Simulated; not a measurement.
### Question
Mo (bcc (W type), Im-3m) is relaxed with plane-wave PAW LDA. What lattice parameters of the conventional cell result?

### Answer
a = 3.112 Å.

Measured, for comparison: a (Å) 3.141 [static lattice; 0 K; as given in Daniel Mejia-Rodriguez, S. B. Trickey, Physical review. B. (2018), arXiv:1807.09216] against 3.112. The calculation is for a static lattice.

The cell was relaxed with LDA under the symmetry of its start. The run is not spin-polarised.

Potentials: the earlier of the program's two PAW sets. The files were generated under PBE; for other functionals the program regenerates the frozen cores, and for LDA and PBEsol the local potential too.
